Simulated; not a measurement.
Cubic ReO₃ was calculated with r²SCAN+rVV10 (PAW).

Settings: plane-wave cutoff 560 eV, 14×14×14 k mesh, Fermi–Dirac smearing 0.05 eV, no spin polarisation, scalar-relativistic PAW data made under PBE.

Energies at three volumes about the minimum:

| V (Å³/atom) | E − E_lowest (meV/atom) |
|---|---|
| 12.825 | 4.56 |
| 13.087 | 0.00 |
| 13.348 | 4.23 |

### Question
Fit a parabola by hand: where is the minimum, what lattice constant follows, and what is the bulk modulus?

### Answer
Slopes: (0.00 − 4.56)/(13.087 − 12.825) = -17.405 and (4.23 − 0.00)/(13.348 − 13.087) = 16.207 meV/Å³. Curvature E″ = 2 × (16.207 − (-17.405))/(13.348 − 12.825) = 128.535 meV/Å⁶. From the middle of the first interval, the slope vanishes at V0 = 12.9560 − (-17.405)/128.535 = 13.091 Å³/atom. B = V0 E″ = 13.091 × 128.535 meV/Å³ × 0.1602 GPa per meV/Å³ = 270 GPa. With 4 atoms in the cube, a = (4 × 13.091)^(1/3) = 3.741 Å. The full Birch–Murnaghan fit to all volumes gives V0 = 13.087 Å³/atom and B0 = 269 GPa.

Measured, for comparison: lattice constant a 3.750 Å (12 K, zero-point motion not removed; as tabulated in Božin et al. (2012), arXiv:1206.7116).
